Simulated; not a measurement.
**PH (triplet): one geometry, many settings**

What do other methods and options give for PH (triplet) at this geometry, and how long do they take?

Computed with an electronic-structure code, Gaussian basis. Level: the settings change from run to run.

22 further runs of the same task are left out: 1 for a mislabelled method, 8 that didn't finish, 13 set aside as unsound or not needed.

## 1. The geometry

The geometry is a PBE0/def2-TZVP stationary point (not a proven minimum).

2 atoms, charge 0, spin multiplicity 3.

Atoms are counted from 1 here; the program's logs count them from 0.

Bond lengths: P1–H2 1.428 Å.

## 2. CISDT/6-31G*

The input, in.yaml:

```yaml
crystal:
  periodic: [false, false, false]
  atoms:
    - {symbol: P, position_ang: [0.000000, 0.000000, 0.000000]}
    - {symbol: H, position_ang: [0.000000, 0.000000, 1.428200]}
basis:
  gaussian: {orbitals: "6-31G*"}
magnetization: {spin_polarized: false, initial_magnetization: 2}
correlation: {active_space: {ras: {orbitals: [2, 2, 12], electrons: 6, max_holes: 3, max_particles: 3}, fixed_orbitals: true}}
scf: {lower_state_search: light}
```

Launch:

```console
> dft run in.yaml --threads 1 --pin off --events-out ev --progress --plain --max-ram 2393MiB
```

Log:

```text
Functional definition: HF
  name "HF"
  cite "Fock, Z. Phys. 61, 126 (1930) doi:10.1007/BF01340294"
  parent pbe
  exchange = exact_x
  correlation = 0
197 factors; integrals over basis functions are off by at most 1.0e-3 eV
mean field evaluation 1: about -9285.8676 eV, gradient 6.2e0 eV
mean field evaluation 2: about -9285.8684 eV, gradient 6.2e0 eV
mean field evaluation 4: about -9286.1295 eV, gradient 4.0e-1 eV
mean field evaluation 8: about -9286.1304 eV, gradient 1.0e-4 eV
mean field -9286.13042511 eV, -341.2589987576 hartree, gradient 3.3e-7 eV, S^2 2.000000; 0 other end points of the search recorded, 0 dependent functions left out
reference -9286.13042511 eV, -341.2589987576 hartree; 9, 7 occupied and 12, 14 virtual orbitals, 197 factors
state -9288.74206744 eV, -341.3549748431 hartree
Total energy: -9288.74206744 eV, -341.3549748431 hartree
```

Wall time 0.24 s (1 thread of AMD EPYC 9R45, shared host).

From the report: 11,176 determinants.

## 3. CASCI(6,5)/6-31++G**

The input, in.yaml:

```yaml
crystal:
  periodic: [false, false, false]
  atoms:
    - {symbol: P, position_ang: [0.000000, 0.000000, 0.000000]}
    - {symbol: H, position_ang: [0.000000, 0.000000, 1.428200]}
basis:
  gaussian: {orbitals: "6-31++G**", point_charges: [{charge: -1.00, position_ang: [4.457, -0.033, 0.044]}]}
magnetization: {spin_polarized: false, initial_magnetization: 2}
correlation: {active_space: {window: {electrons: 6, orbitals: 5}, fixed_orbitals: true, states: [{multiplicity: 3, weights: [0.5, 1, 1, 1]}], root: 3}}
scf: {lower_state_search: off}
```

Launched as before.

Log, cut to the lines that bear on the results:

```text
Functional definition: HF
  name "HF"
  cite "Fock, Z. Phys. 61, 126 (1930) doi:10.1007/BF01340294"
  parent pbe
[...]
426 factors; integrals over basis functions are off by at most 1.7e-7 eV
[...]
mean field -9286.26014761 eV, -341.2637659716 hartree, gradient 1.1e-6 eV, S^2 2.000000; 0 other end points of the search recorded, 0 dependent functions left out
reference -9286.26014761 eV, -341.2637659716 hartree; 9, 7 occupied and 20, 22 virtual orbitals, 426 factors
state -9286.26765581 eV, -341.2640418927 hartree
state -9282.16982224 eV, -341.1134492865 hartree
state -9281.97937973 eV, -341.1064506536 hartree
state -9279.82286881 eV, -341.0272003388 hartree
Total energy: -9279.82286881 eV, -341.0272003388 hartree
Checks for a lower state left out: stability, starts, cluster_reference, orbital_swaps, neighbouring_geometries, increment
```

Wall time 0.09 s (1 thread of AMD EPYC 9R45, shared host).

From the report: 100 determinants; active occupations (of the averaged states) 2.00, 1.42, 1.29, 1.01, 0.29.

## 4. CCSDT on UHF/aug-cc-pVDZ

The input, in.yaml:

```yaml
crystal:
  periodic: [false, false, false]
  atoms:
    - {symbol: P, position_ang: [0.000000, 0.000000, 0.000000]}
    - {symbol: H, position_ang: [0.000000, 0.000000, 1.428200]}
basis:
  gaussian: {orbitals: aug-cc-pVDZ}
magnetization: {spin_polarized: true, initial_magnetization: 2}
correlation: {method: ccsdt, electrons: outside_noble_gas, diis_vectors: 4}
accuracy: high
scf: {omitted_lower_state_checks: [cluster_reference]}
```

Same command.

Log, cut to the lines that bear on the results:

```text
Functional definition: HF
  name "HF"
  cite "Fock, Z. Phys. 61, 126 (1930) doi:10.1007/BF01340294"
  parent pbe
[...]
603 factors; integrals over basis functions are off by at most 3.3e-9 eV
[...]
mean field -9286.92132406 eV, -341.2880637579 hartree, gradient 1.0e-8 eV, S^2 2.024193; 0 other end points of the search recorded, 0 dependent functions left out
5 core orbitals not correlated: weight in the atoms' cores, before any rotation towards them, 1.000 or more for the frozen orbitals, at most 0.000 for the correlated occupied ones
reference -9286.92132406 eV, -341.2880637579 hartree; 4, 2 occupied and 27, 29 virtual orbitals, 603 factors
second order -2.34982033 eV of doubles, -0.00000000 eV of singles
cycle   1  -2.80830088 eV  change   -4.6e-1 eV  update   5.8e-2
[...]
cycle  26  -3.08163509 eV  change  -5.3e-10 eV  update  6.3e-10
Total energy: -9290.00295915 eV, -341.4013117586 hartree
Checks for a lower state left out: cluster_reference
```

Run time: 1.1 s. Hardware: 1 thread of AMD EPYC 9R45, shared host.

From the report: ⟨S²⟩ of the determinant 2.024 (pure triplet: 2.00); correlation -3.0816 eV; T1 0.017; largest double amplitude 0.07.

## 5. CCSDT(Q) on UHF/aug-cc-pVDZ

The input, in.yaml:

```yaml
crystal:
  periodic: [false, false, false]
  atoms:
    - {symbol: P, position_ang: [0.000000, 0.000000, 0.000000]}
    - {symbol: H, position_ang: [0.000000, 0.000000, 1.428200]}
basis:
  gaussian: {orbitals: aug-cc-pVDZ}
magnetization: {spin_polarized: true, initial_magnetization: 2}
correlation: {method: ccsdt_q, electrons: outside_noble_gas}
scf: {lower_state_search: off}
```

Launched as before.

Log, cut to the lines that bear on the results:

```text
Functional definition: HF
  name "HF"
  cite "Fock, Z. Phys. 61, 126 (1930) doi:10.1007/BF01340294"
  parent pbe
[...]
591 factors; integrals over basis functions are off by at most 1.0e-7 eV
[...]
mean field -9286.92132404 eV, -341.2880637573 hartree, gradient 2.4e-6 eV, S^2 2.024193; 0 other end points of the search recorded, 0 dependent functions left out
5 core orbitals not correlated: weight in the atoms' cores, before any rotation towards them, 1.000 or more for the frozen orbitals, at most 0.000 for the correlated occupied ones
reference -9286.92132404 eV, -341.2880637573 hartree; 4, 2 occupied and 27, 29 virtual orbitals, 591 factors
second order -2.34982039 eV of doubles, -0.00000000 eV of singles
cycle   1  -2.80830097 eV  change   -4.6e-1 eV  update   5.8e-2
[...]
cycle  15  -3.08163511 eV  change    1.4e-7 eV  update   1.7e-7
perturbative correction -0.00275090 eV, -0.0001010935 hartree
Total energy: -9290.00571005 eV, -341.4014128522 hartree
Checks for a lower state left out: stability, starts, cluster_reference, orbital_swaps, neighbouring_geometries, increment
```

Run time: 1.4 s. Hardware: 1 thread of AMD EPYC 9R45, shared host.

From the report: ⟨S²⟩ of the determinant 2.024 (pure triplet: 2.00); correlation -3.0844 eV; T1 0.017; largest double amplitude 0.07.

## 6. MP2 on ROHF/cc-pVTZ

The input, in.yaml:

```yaml
crystal:
  periodic: [false, false, false]
  atoms:
    - {symbol: P, position_ang: [0.000000, 0.000000, 0.000000]}
    - {symbol: H, position_ang: [0.000000, 0.000000, 1.428200]}
basis:
  gaussian: {orbitals: cc-pVTZ}
magnetization: {spin_polarized: false, initial_magnetization: 2}
correlation: {method: mp2, electrons: valence}
```

Same command.

Log:

```text
Functional definition: HF
  name "HF"
  cite "Fock, Z. Phys. 61, 126 (1930) doi:10.1007/BF01340294"
  parent pbe
  exchange = exact_x
  correlation = 0
270 factors; integrals over basis functions are off by at most 1.1e-3 eV
mean field evaluation 1: about -9286.6916 eV, gradient 6.1e0 eV
mean field evaluation 2: about -9286.6925 eV, gradient 6.1e0 eV
mean field evaluation 4: about -9286.9860 eV, gradient 5.7e-1 eV
mean field evaluation 8: about -9286.9880 eV, gradient 3.9e-4 eV
mean field -9286.98798452 eV, -341.2905134845 hartree, gradient 3.7e-6 eV, S^2 2.000000; 0 other end points of the search recorded, 0 dependent functions left out
mean field evaluation 16: about -9287.1820 eV, gradient 2.4e-1 eV
5 core orbitals not correlated: weight in the atoms' cores, before any rotation towards them, 1.000 or more for the frozen orbitals, at most 0.000 for the correlated occupied ones
reference -9286.98798452 eV, -341.2905134845 hartree; 4, 2 occupied and 39, 41 virtual orbitals, 270 factors
second order -3.02848753 eV of doubles, -0.10115089 eV of singles
Total energy: -9290.11762294 eV, -341.4055255750 hartree
```

Wall time 0.09 s (1 thread of AMD EPYC 9R45, shared host).

## 7. HF/aug-cc-pVDZ

The input, in.yaml:

```yaml
crystal:
  periodic: [false, false, false]
  atoms:
    - {symbol: P, position_ang: [0.000000, 0.000000, 0.000000]}
    - {symbol: H, position_ang: [0.000000, 0.000000, 1.428200]}
basis:
  gaussian: {orbitals: aug-cc-pVDZ, fitting: {mean_field: def2-universal-jkfit}}
magnetization: {spin_polarized: true, initial_magnetization: 2}
hamiltonian: {xc: hf}
output: {orbitals: {seedname: orbitals}}
```

Same command.

Log:

```text
Functional definition: HF
  name "HF"
  cite "Fock, Z. Phys. 61, 126 (1930) doi:10.1007/BF01340294"
  parent pbe
  exchange = exact_x
  correlation = 0
146 factors; integrals over basis functions are off by at most 4.4e-1 eV
mean field evaluation 1: about -9286.5318 eV, gradient 5.3e0 eV
mean field evaluation 2: about -9286.8532 eV, gradient 2.0e0 eV
mean field evaluation 4: about -9286.9205 eV, gradient 1.8e-1 eV
mean field -9286.92146849 eV, -341.2880690654 hartree, gradient 9.0e-6 eV, S^2 2.024194; 0 other end points of the search recorded, 0 dependent functions left out
reference -9286.92146849 eV, -341.2880690654 hartree; 9, 7 occupied and 27, 29 virtual orbitals, 146 factors
Total energy: -9286.92146849 eV, -341.2880690654 hartree
```

Run time: 0.06 s. Hardware: 1 thread of AMD EPYC 9R45, shared host.

From the report: ⟨S²⟩ of the determinant 2.024 (pure triplet: 2.00).

## 8. CCSDT on UHF/def2-mTZVP

The input, in.yaml:

```yaml
crystal:
  periodic: [false, false, false]
  atoms:
    - {symbol: P, position_ang: [0.000000, 0.000000, 0.000000]}
    - {symbol: H, position_ang: [0.000000, 0.000000, 1.428200]}
basis:
  gaussian: {orbitals: def2-mTZVP}
magnetization: {spin_polarized: true, initial_magnetization: 2}
correlation: {method: ccsdt, electrons: outside_noble_gas, diis_vectors: 12}
```

The command is unchanged.

Log, cut to the lines that bear on the results:

```text
Functional definition: HF
  name "HF"
  cite "Fock, Z. Phys. 61, 126 (1930) doi:10.1007/BF01340294"
  parent pbe
[...]
351 factors; integrals over basis functions are off by at most 1.1e-7 eV
[...]
mean field -9286.81713219 eV, -341.2842347772 hartree, gradient 2.2e-6 eV, S^2 2.019298; 0 other end points of the search recorded, 0 dependent functions left out
5 core orbitals not correlated: weight in the atoms' cores, before any rotation towards them, 1.000 or more for the frozen orbitals, at most 0.000 for the correlated occupied ones
reference -9286.81713219 eV, -341.2842347772 hartree; 4, 2 occupied and 16, 18 virtual orbitals, 351 factors
second order -1.93421693 eV of doubles, -0.00000000 eV of singles
cycle   1  -2.32369521 eV  change   -3.9e-1 eV  update   5.2e-2
[...]
cycle  13  -2.56052959 eV  change   -4.6e-7 eV  update   2.4e-7
Total energy: -9289.37766178 eV, -341.3783325040 hartree
```

It took 0.42 s on 1 thread of AMD EPYC 9R45, shared host.

From the report: ⟨S²⟩ of the determinant 2.019 (pure triplet: 2.00); correlation -2.5605 eV; T1 0.014; largest double amplitude 0.06.

## 9. MRCISD+Q(4,5)/aug-cc-pVDZ

The input, in.yaml:

```yaml
crystal:
  periodic: [false, false, false]
  atoms:
    - {symbol: P, position_ang: [0.000000, 0.000000, 0.000000]}
    - {symbol: H, position_ang: [0.000000, 0.000000, 1.428200]}
basis:
  gaussian: {orbitals: aug-cc-pVDZ, point_charges: [{charge: 1.00, position_ang: [3.145, 0.924, 0.776]}]}
magnetization: {spin_polarized: false, initial_magnetization: 2}
correlation: {method: fic_mrcisd_q, electrons: outside_noble_gas, active_space: {window: {electrons: 4, orbitals: 5}}}
```

The command is unchanged.

Log, cut to the lines that bear on the results:

```text
Functional definition: HF
  name "HF"
  cite "Fock, Z. Phys. 61, 126 (1930) doi:10.1007/BF01340294"
  parent pbe
[...]
365 factors; integrals over basis functions are off by at most 1.1e-3 eV
[...]
mean field -9286.98190066 eV, -341.2902899069 hartree, gradient 2.7e-6 eV, S^2 2.000000; 0 other end points of the search recorded, 0 dependent functions left out
reference -9286.98190066 eV, -341.2902899069 hartree; 9, 7 occupied and 27, 29 virtual orbitals, 365 factors
state -9287.62701512 eV, -341.3139974259 hartree
contracted CI cycle   1: correlation 0.00000000 eV, 0.0000000000 hartree, residual 1.12e1 eV
contracted CI cycle   2: correlation -2.32997018 eV, -0.0856248248 hartree, residual 2.35e0 eV
contracted CI cycle   3: correlation -2.44990018 eV, -0.0900321709 hartree, residual 7.57e-1 eV
contracted CI cycle   4: correlation -2.46261467 eV, -0.0904994198 hartree, residual 2.39e-1 eV
[...]
contracted CI cycle   3: correlation -2.51211387 eV, -0.0923184820 hartree, residual 7.44e-1 eV
contracted CI cycle   4: correlation -2.52304781 eV, -0.0927202969 hartree, residual 2.81e-1 eV
contracted CI cycle   5: correlation -2.52447007 eV, -0.0927725638 hartree, residual 9.86e-2 eV
contracted CI cycle   6: correlation -2.52463912 eV, -0.0927787764 hartree, residual 3.30e-2 eV
contracted CI cycle   7: correlation -2.52465874 eV, -0.0927794976 hartree, residual 1.05e-2 eV
contracted CI cycle   8: correlation -2.52466088 eV, -0.0927795762 hartree, residual 3.24e-3 eV
contracted CI cycle   9: correlation -2.52466109 eV, -0.0927795837 hartree, residual 1.15e-3 eV
state -9287.59317809 eV, -341.3127539382 hartree; corrected -9290.27593438 eV, -341.4113434133 hartree
state -9287.59317809 eV, -341.3127539382 hartree; corrected -9290.27593438 eV, -341.4113434133 hartree
WARN: the results are in doubt because another end's mean lies 0.034 eV lower, and its corrected mean 0.038 eV higher
Total energy: -9290.27593438 eV, -341.4113434133 hartree
In doubt: another end's mean lies 0.034 eV lower, and its corrected mean 0.038 eV higher
```

Wall time 0.63 s (1 thread of AMD EPYC 9R45, shared host).

From the report: 100 determinants; active occupations 1.97, 1.00, 1.00, 0.03, 0.01. The program marks this result as in doubt; its last lines say why.

## 10. CCSD(T) on UHF/STO-3G

The input, in.yaml:

```yaml
crystal:
  periodic: [false, false, false]
  atoms:
    - {symbol: P, position_ang: [0.000000, 0.000000, 0.000000]}
    - {symbol: H, position_ang: [0.000000, 0.000000, 1.428200]}
basis:
  gaussian: {orbitals: STO-3G}
magnetization: {spin_polarized: true, initial_magnetization: 2}
correlation: {method: ccsd_t, electrons: valence}
accuracy: high
```

Same command.

Log, cut to the lines that bear on the results:

```text
Functional definition: HF
  name "HF"
  cite "Fock, Z. Phys. 61, 126 (1930) doi:10.1007/BF01340294"
  parent pbe
[...]
144 factors; integrals over basis functions are off by at most 4.6e-9 eV
[...]
mean field -9182.23622337 eV, -337.4409572657 hartree, gradient 4.4e-8 eV, S^2 2.011500; 0 other end points of the search recorded, 0 dependent functions left out
5 core orbitals not correlated: weight in the atoms' cores, before any rotation towards them, 1.000 or more for the frozen orbitals, at most 0.000 for the correlated occupied ones
reference -9182.23622337 eV, -337.4409572657 hartree; 4, 2 occupied and 1, 3 virtual orbitals, 144 factors
second order -0.37572848 eV of doubles, -0.00000000 eV of singles
cycle   1  -0.50911562 eV  change   -1.3e-1 eV  update   3.2e-2
[...]
cycle  16  -0.59919270 eV  change  -5.1e-10 eV  update  1.5e-10
perturbative correction -0.00000088 eV, -0.0000000323 hartree
Total energy: -9182.83541695 eV, -337.4629772235 hartree
```

Run time: 0.06 s. Hardware: 1 thread of AMD EPYC 9R45, shared host.

From the report: ⟨S²⟩ of the determinant 2.011 (pure triplet: 2.00); correlation -0.5992 eV; T1 0.005; largest double amplitude 0.10.

## 11. The runs in one table

Where basis and cores are those of an earlier FCI/aug-cc-pVDZ run (-9290.0059 eV), and the state is the same kind, the miss against it is given. † marks a result that the program doubts.

```
                                                                     level         correlated  functions  energy (eV)  from FCI (meV)    time
                                                              CISDT/6-31G*  outside noble gas         21   -9288.7421                  0.24 s
CASCI(6,5)/6-31++G** (excited root 3 of an average, beside a point charge)                            29   -9279.8229                  0.09 s
                                                  CCSDT on UHF/aug-cc-pVDZ  outside noble gas         36   -9290.0030             3.0   1.1 s
                                               CCSDT(Q) on UHF/aug-cc-pVDZ  outside noble gas         36   -9290.0057             0.2   1.4 s
                                                       MP2 on ROHF/cc-pVTZ            valence         48   -9290.1176                  0.09 s
                                                            HF/aug-cc-pVDZ                            36   -9286.9215          3084.5  0.06 s
                                                   CCSDT on UHF/def2-mTZVP  outside noble gas         25   -9289.3777                  0.42 s
                       MRCISD+Q(4,5)/aug-cc-pVDZ (beside a point charge) †  outside noble gas         36   -9290.2759                  0.63 s
                                                     CCSD(T) on UHF/STO-3G            valence         10   -9182.8354                  0.06 s
```

## 12. Outcome

| quantity | value |
| --- | --- |
| runs | 9 |
| quickest | HF/aug-cc-pVDZ, 0.06 s |
| slowest | CCSDT(Q) on UHF/aug-cc-pVDZ, 1.4 s |

Total energies in different bases, with other cores or another treatment of relativity can't be set against each other. CCSDT(Q) on UHF/aug-cc-pVDZ took 23 times as long as HF/aug-cc-pVDZ; the jobs differ in more than the method. Among the correlated runs with a miss given, it spans +0 to +3 meV. Hartree-Fock, CASSCF and CASCI lack dynamic correlation by design.
